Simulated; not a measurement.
# Al2P (doublet): one geometry, many settings at a displaced geometry (v2), part 2 of 2

Gaussian basis; the settings change from run to run.

## (5) BCCD(T) on ROHF/def2-mTZVP

Contents of in.yaml:

```yaml
crystal:
  periodic: [false, false, false]
  atoms:
    - {symbol: Al, position_ang: [0.084376, 0.005225, 2.194698]}
    - {symbol: P, position_ang: [-0.080498, 0.013599, 0.006591]}
    - {symbol: Al, position_ang: [-0.003878, -0.018825, -2.201289]}
basis:
  gaussian: {orbitals: def2-mTZVP}
magnetization: {spin_polarized: false, initial_magnetization: 1}
correlation: {method: bccd_t, electrons: outside_noble_gas, diis_vectors: 1}
```

Launch:

```sh
dft run in.yaml --threads 1 --pin off --events-out ev --progress --plain --max-ram 2393MiB
```

Standard output:

```text
Functional definition: HF
  name "HF"
  cite "Fock, Z. Phys. 61, 126 (1930) doi:10.1007/BF01340294"
  parent pbe
  exchange = exact_x
  correlation = 0
557 factors; integrals over basis functions are off by at most 1.1e-3 eV
mean field evaluation 1: about -22434.5867 eV, gradient 1.9e1 eV
mean field evaluation 2: about -22434.6366 eV, gradient 1.9e1 eV
mean field evaluation 4: about -22436.2879 eV, gradient 1.3e0 eV
mean field evaluation 8: about -22436.3105 eV, gradient 1.4e-1 eV
mean field evaluation 16: about -22436.3380 eV, gradient 3.2e-1 eV
mean field evaluation 32: about -22436.2889 eV, gradient 1.5e0 eV
mean field evaluation 64: about -22436.3086 eV, gradient 1.2e-4 eV
mean field evaluation 96: about -22436.7087 eV, gradient 1.4e-1 eV
mean field evaluation 128: about -22435.1170 eV, gradient 1.4e1 eV
mean field evaluation 160: about -22436.6855 eV, gradient 8.8e-1 eV
mean field evaluation 192: about -22436.7078 eV, gradient 1.6e-2 eV
mean field evaluation 224: about -22436.3359 eV, gradient 3.2e-1 eV
mean field evaluation 256: about -22436.7068 eV, gradient 5.1e-4 eV
mean field evaluation 288: about -22436.3085 eV, gradient 8.6e-3 eV
mean field evaluation 320: about -22434.3139 eV, gradient 4.7e0 eV
mean field evaluation 352: about -22432.9314 eV, gradient 1.5e-1 eV
mean field evaluation 384: about -22436.7088 eV, gradient 1.4e-3 eV
mean field evaluation 416: about -22432.9301 eV, gradient 1.2e-1 eV
mean field evaluation 448: about -22432.9257 eV, gradient 4.7e-3 eV
mean field evaluation 480: about -22431.7561 eV, gradient 6.6e-2 eV
mean field evaluation 512: about -22431.7604 eV, gradient 1.6e-1 eV
mean field evaluation 544: about -22431.7419 eV, gradient 4.8e-4 eV
mean field evaluation 576: about -22436.7068 eV, gradient 1.7e-2 eV
mean field evaluation 608: about -22431.7851 eV, gradient 2.2e-1 eV
mean field evaluation 640: about -22431.7419 eV, gradient 2.8e-2 eV
mean field evaluation 672: about -22436.7068 eV, gradient 2.2e-6 eV
mean field evaluation 704: about -22436.3085 eV, gradient 4.1e-3 eV
mean field evaluation 736: about -22432.9359 eV, gradient 7.2e-1 eV
mean field evaluation 768: about -22432.9257 eV, gradient 1.4e-2 eV
mean field -22436.70880868 eV, -824.5338405716 hartree, gradient 1.3e-6 eV, S^2 0.750000; 16 other end points of the search recorded, 0 dependent functions left out
mean field evaluation 800: about -22436.5588 eV, gradient 3.2e-2 eV
mean field evaluation 832: about -22436.8281 eV, gradient 3.7e-1 eV
mean field evaluation 864: about -22436.8304 eV, gradient 3.2e-2 eV
mean field evaluation 896: about -22436.8267 eV, gradient 2.0e-1 eV
mean field evaluation 928: about -22436.8296 eV, gradient 2.3e-2 eV
mean field evaluation 960: about -22436.8203 eV, gradient 3.7e-1 eV
mean field evaluation 992: about -22436.8161 eV, gradient 3.5e-4 eV
mean field evaluation 1024: about -22436.7823 eV, gradient 7.4e-1 eV
mean field evaluation 1056: about -22436.8307 eV, gradient 3.6e-3 eV
mean field evaluation 1088: about -22436.8118 eV, gradient 1.7e-1 eV
determinant -22436.70880868 eV, -824.5338405716 hartree, with singles and doubles -22442.33846512 eV, -824.7407266297 hartree
determinant -22436.70683711 eV, -824.5337681176 hartree, with singles and doubles -22442.33848540 eV, -824.7407273750 hartree
determinant -22436.36702605 eV, -824.5212802917 hartree, with singles and doubles -22442.45522224 eV, -824.7450173749 hartree
determinant -22436.33112207 eV, -824.5199608448 hartree, with singles and doubles -22442.45520376 eV, -824.7450166957 hartree
determinant -22436.30855320 eV, -824.5191314538 hartree, with singles and doubles -22442.50214487 eV, -824.7467417496 hartree
determinant -22436.70880868 eV, -824.5338405716 hartree, with singles and doubles -22442.32659871 eV, -824.7402905473 hartree
determinant -22436.70683711 eV, -824.5337681176 hartree, with singles and doubles -22442.32728168 eV, -824.7403156460 hartree
determinant -22436.36702605 eV, -824.5212802917 hartree, with singles and doubles -22442.47732378 eV, -824.7458295913 hartree
determinant -22436.33112207 eV, -824.5199608448 hartree, with singles and doubles -22442.47714411 eV, -824.7458229887 hartree
determinant -22436.30855320 eV, -824.5191314538 hartree, with singles and doubles -22442.50310195 eV, -824.7467769218 hartree
15 core orbitals not correlated: weight in the atoms' cores, before any rotation towards them, 1.000 or more for the frozen orbitals, at most 0.000 for the correlated occupied ones
reference -22436.30855320 eV, -824.5191314538 hartree; 6, 5 occupied and 45, 46 virtual orbitals, 557 factors
second order -5.44417778 eV of doubles, -0.10819753 eV of singles
cycle   1  -6.15566202 eV  change    3.9e-2 eV  update   2.0e-2
cycle   2  -6.16961879 eV  change   -1.4e-2 eV  update   6.9e-3
cycle   3  -6.16610211 eV  change    3.5e-3 eV  update   3.6e-3
cycle   4  -6.16490141 eV  change    1.2e-3 eV  update   2.4e-3
cycle   5  -6.16422653 eV  change    6.7e-4 eV  update   1.8e-3
cycle   6  -6.16416212 eV  change    6.4e-5 eV  update   1.5e-3
cycle   7  -6.16401060 eV  change    1.5e-4 eV  update   1.2e-3
cycle   8  -6.16397397 eV  change    3.7e-5 eV  update   1.1e-3
cycle   9  -6.16388453 eV  change    8.9e-5 eV  update   9.6e-4
cycle  10  -6.16390318 eV  change   -1.9e-5 eV  update   8.8e-4
cycle  11  -6.16386685 eV  change    3.6e-5 eV  update   7.6e-4
cycle  12  -6.16387706 eV  change   -1.0e-5 eV  update   7.1e-4
cycle  13  -6.16384855 eV  change    2.9e-5 eV  update   6.4e-4
cycle  14  -6.16386395 eV  change   -1.5e-5 eV  update   5.9e-4
cycle  15  -6.16383969 eV  change    2.4e-5 eV  update   5.2e-4
cycle  16  -6.16384893 eV  change   -9.2e-6 eV  update   5.0e-4
cycle  17  -6.16383232 eV  change    1.7e-5 eV  update   4.6e-4
cycle  18  -6.16384209 eV  change   -9.8e-6 eV  update   4.3e-4
cycle  19  -6.16382298 eV  change    1.9e-5 eV  update   3.9e-4
cycle  20  -6.16383061 eV  change   -7.6e-6 eV  update   3.7e-4
cycle  21  -6.16381965 eV  change    1.1e-5 eV  update   3.5e-4
cycle  22  -6.16382549 eV  change   -5.8e-6 eV  update   3.3e-4
cycle  23  -6.16381076 eV  change    1.5e-5 eV  update   3.1e-4
cycle  24  -6.16381761 eV  change   -6.9e-6 eV  update   3.0e-4
cycle  25  -6.16380956 eV  change    8.1e-6 eV  update   2.8e-4
cycle  26  -6.16381347 eV  change   -3.9e-6 eV  update   2.7e-4
cycle  27  -6.16380238 eV  change    1.1e-5 eV  update   2.5e-4
cycle  28  -6.16380856 eV  change   -6.2e-6 eV  update   2.4e-4
cycle  29  -6.16380185 eV  change    6.7e-6 eV  update   2.3e-4
cycle  30  -6.16380488 eV  change   -3.0e-6 eV  update   2.2e-4
cycle  31  -6.16379718 eV  change    7.7e-6 eV  update   2.1e-4
cycle  32  -6.16380202 eV  change   -4.8e-6 eV  update   2.0e-4
cycle  33  -6.16379572 eV  change    6.3e-6 eV  update   1.9e-4
cycle  34  -6.16379855 eV  change   -2.8e-6 eV  update   1.8e-4
cycle  35  -6.16379307 eV  change    5.5e-6 eV  update   1.8e-4
cycle  36  -6.16379703 eV  change   -4.0e-6 eV  update   1.7e-4
cycle  37  -6.16379105 eV  change    6.0e-6 eV  update   1.6e-4
cycle  38  -6.16379391 eV  change   -2.9e-6 eV  update   1.6e-4
cycle  39  -6.16379011 eV  change    3.8e-6 eV  update   1.5e-4
cycle  40  -6.16379281 eV  change   -2.7e-6 eV  update   1.4e-4
cycle  41  -6.16378757 eV  change    5.2e-6 eV  update   1.4e-4
cycle  42  -6.16379053 eV  change   -3.0e-6 eV  update   1.3e-4
cycle  43  -6.16378741 eV  change    3.1e-6 eV  update   1.3e-4
cycle  44  -6.16378941 eV  change   -2.0e-6 eV  update   1.2e-4
cycle  45  -6.16378524 eV  change    4.2e-6 eV  update   1.2e-4
cycle  46  -6.16378803 eV  change   -2.8e-6 eV  update   1.1e-4
cycle  47  -6.16378504 eV  change    3.0e-6 eV  update   1.1e-4
cycle  48  -6.16378650 eV  change   -1.5e-6 eV  update   1.0e-4
cycle  49  -6.16378332 eV  change    3.2e-6 eV  update   9.8e-5
cycle  50  -6.16378572 eV  change   -2.4e-6 eV  update   9.4e-5
cycle  51  -6.16378284 eV  change    2.9e-6 eV  update   8.9e-5
cycle  52  -6.16378423 eV  change   -1.4e-6 eV  update   8.7e-5
cycle  53  -6.16378194 eV  change    2.3e-6 eV  update   8.3e-5
cycle  54  -6.16378377 eV  change   -1.8e-6 eV  update   8.0e-5
cycle  55  -6.16378087 eV  change    2.9e-6 eV  update   7.6e-5
cycle  56  -6.16378235 eV  change   -1.5e-6 eV  update   7.3e-5
cycle  57  -6.16378062 eV  change    1.7e-6 eV  update   7.0e-5
cycle  58  -6.16378183 eV  change   -1.2e-6 eV  update   6.8e-5
cycle  59  -6.16377954 eV  change    2.3e-6 eV  update   6.5e-5
cycle  60  -6.16378096 eV  change   -1.4e-6 eV  update   6.2e-5
cycle  61  -6.16377948 eV  change    1.5e-6 eV  update   5.9e-5
cycle  62  -6.16378035 eV  change   -8.7e-7 eV  update   5.8e-5
cycle  63  -6.16377859 eV  change    1.8e-6 eV  update   5.5e-5
cycle  64  -6.16377964 eV  change   -1.1e-6 eV  update   5.3e-5
cycle  65  -6.16377833 eV  change    1.3e-6 eV  update   5.0e-5
cycle  66  -6.16377902 eV  change   -6.9e-7 eV  update   4.9e-5
cycle  67  -6.16377759 eV  change    1.4e-6 eV  update   4.7e-5
cycle  68  -6.16377874 eV  change   -1.1e-6 eV  update   4.5e-5
cycle  69  -6.16377732 eV  change    1.4e-6 eV  update   4.3e-5
cycle  70  -6.16377796 eV  change   -6.5e-7 eV  update   4.1e-5
cycle  71  -6.16377702 eV  change    9.4e-7 eV  update   4.0e-5
cycle  72  -6.16377782 eV  change   -7.9e-7 eV  update   3.8e-5
cycle  73  -6.16377637 eV  change    1.4e-6 eV  update   3.6e-5
cycle  74  -6.16377723 eV  change   -8.6e-7 eV  update   3.5e-5
cycle  75  -6.16377641 eV  change    8.2e-7 eV  update   3.3e-5
cycle  76  -6.16377701 eV  change   -6.0e-7 eV  update   3.2e-5
cycle  77  -6.16377557 eV  change    1.4e-6 eV  update   3.1e-5
cycle  78  -6.16377647 eV  change   -9.0e-7 eV  update   3.0e-5
cycle  79  -6.16377569 eV  change    7.8e-7 eV  update   2.8e-5
cycle  80  -6.16377610 eV  change   -4.1e-7 eV  update   2.7e-5
cycle  81  -6.16377501 eV  change    1.1e-6 eV  update   2.6e-5
cycle  82  -6.16377586 eV  change   -8.5e-7 eV  update   2.5e-5
cycle  83  -6.16377500 eV  change    8.6e-7 eV  update   2.4e-5
cycle  84  -6.16377539 eV  change   -3.9e-7 eV  update   2.3e-5
cycle  85  -6.16377470 eV  change    6.9e-7 eV  update   2.2e-5
cycle  86  -6.16377523 eV  change   -5.3e-7 eV  update   2.1e-5
cycle  87  -6.16377454 eV  change    6.9e-7 eV  update   2.0e-5
cycle  88  -6.16377492 eV  change   -3.8e-7 eV  update   2.0e-5
cycle  89  -6.16377454 eV  change    3.8e-7 eV  update   1.9e-5
cycle  90  -6.16377486 eV  change   -3.2e-7 eV  update   1.8e-5
cycle  91  -6.16377416 eV  change    7.0e-7 eV  update   1.7e-5
cycle  92  -6.16377458 eV  change   -4.2e-7 eV  update   1.7e-5
cycle  93  -6.16377419 eV  change    3.8e-7 eV  update   1.6e-5
cycle  94  -6.16377447 eV  change   -2.8e-7 eV  update   1.5e-5
cycle  95  -6.16377399 eV  change    4.8e-7 eV  update   1.5e-5
cycle  96  -6.16377432 eV  change   -3.3e-7 eV  update   1.4e-5
cycle  97  -6.16377407 eV  change    2.5e-7 eV  update   1.3e-5
perturbative correction -0.47000609 eV, -0.0172724053 hartree
Total energy: -22442.94233336 eV, -824.7629183782 hartree
```

It took 40 s on 1 thread of Arm Neoverse V1, shared host.

From the report: correlation -6.6338 eV; largest double amplitude 0.08.

## (6) The runs in one table

 † marks a result that the program doubts.

| level | correlated | functions | energy (eV) | time |
| --- | --- | --- | --- | --- |
| MRCISD+Q(relaxed)(7,5)/STO-3G † | all | 27 | -22174.5577 | 5.5 s |
| BCCD on ROHF/cc-pVDZ | valence | 54 | -22442.9776 | 22 s |
| BCCD(T) on ROHF/cc-pVDZ | outside noble gas | 54 | -22443.4798 | 28 s |
| BCCD(T) on ROHF/def2-mTZVP | outside noble gas | 66 | -22442.9423 | 40 s |

## (7) Summary of results

This closing draws on all 2 parts.

| quantity | value |
| --- | --- |
| runs | 4 |
| quickest | MRCISD+Q(relaxed)(7,5)/STO-3G †, 5.5 s |
| slowest | BCCD(T) on ROHF/def2-mTZVP, 40 s |

What this shows: Total energies in different bases, with other cores or another treatment of relativity can't be set against each other. BCCD(T) on ROHF/def2-mTZVP took 7 times as long as MRCISD+Q(relaxed)(7,5)/STO-3G †; the jobs differ in more than the method.
